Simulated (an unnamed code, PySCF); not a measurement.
For zinc-blende AlAs, HSE06 (unnamed code, PAW) gives:

* **equilibrium lattice constant a**: 5.682 Å
* **bulk modulus**: 75.8 GPa
* **cohesive energy**: 3.71 eV/atom

Problem. What does CCSD(T) (PySCF, GTH pseudopotentials, Gaussian basis) give for the same quantities?

Solution. 
- lattice constant a: 5.651 Å (shrinks by 0.5 %)
- bulk modulus: 77.5 GPa (grows by 2.2 %)
- cohesive energy: 3.97 eV/atom (grows by 0.26 eV/atom)

For comparison: lattice constant a 5.649 Å (measured, static lattice: zero-point anharmonic expansion removed; as tabulated in Mejia-Rodriguez and Trickey (2018), arXiv:1807.09216); bulk modulus 75 GPa (measured, 0 K value with the zero-point phonon effect removed; as tabulated in Mejia-Rodriguez and Trickey (2018), arXiv:1807.09216); cohesive energy 3.82 eV/atom (measured, static lattice: zero-point vibration energy added, our sources range from 3.82 to 4.00; as tabulated in Mejia-Rodriguez and Trickey (2018), arXiv:1807.09216).

Changes are worked out from the printed values.

Unless a cell is named, each level is at its own relaxed cell (HSE06 22.93, CCSD(T) 22.55 Å³/atom).

The unnamed code's density-functional and Hartree–Fock values are scalar-relativistic unless marked +SOC, with PAW data made under PBE.
